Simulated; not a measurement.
Mg$_{2}$Sn:
```yaml
crystal:
  lattice:
    - [0.00000, 3.40821, 3.40821]
    - [3.40821, 0.00000, 3.40821]
    - [3.40821, 3.40821, 0.00000]
  atoms:
    - { symbol: Sn, position: [0.00000, 0.00000, 0.00000] }
    - { symbol: Mg, position: [0.25000, 0.25000, 0.25000] }
    - { symbol: Mg, position: [0.75000, 0.75000, 0.75000] }
```

Relaxed with PBE. Special points in fractions of this cell's reciprocal vectors: Γ (0.000, 0.000, 0.000); X (0.500, 0.000, 0.500); U (0.625, 0.250, 0.625); K (0.375, 0.375, 0.750); L (0.500, 0.500, 0.500); W (0.500, 0.250, 0.750).

Task: List the band energies nearest the Fermi level at these points for DFT-PBE with PAW potentials.

Result: In eV from the Fermi level; about four levels below and three above (degenerate sets whole), none deeper than 8.9 eV; points with the same levels are listed once.

| k | below | above |
|---|---|---|
| Γ | – | 0.05 0.05 0.05 |
| X | -4.48 -2.01 -2.01 -0.14 | 0.23 7.15 7.15 |
| U | -7.26 -4.08 -3.43 -1.70 | 0.41 2.61 5.27 |
| L | -7.72 -4.68 -0.77 -0.77 | 0.62 2.25 2.25 |
| W | -7.20 -3.68 -3.68 -2.59 | 2.69 2.95 2.95 |

Space group Fm-3m (fluorite or antifluorite type). The cell was relaxed with PBE under the symmetry of its start. The measured gap is 0.36 eV (indirect, Γ–X; temperature not stated; as given in Byungki Ryu, Sungjin Park, Eun-Ae Choi et al., Journal of the Korean Physical Society (2019), arXiv:1905.06140), which this level misses. Scalar-relativistic: spin–orbit coupling is off unless named, which matters more the heavier the elements.

Potentials: the later of the program's two PAW sets.
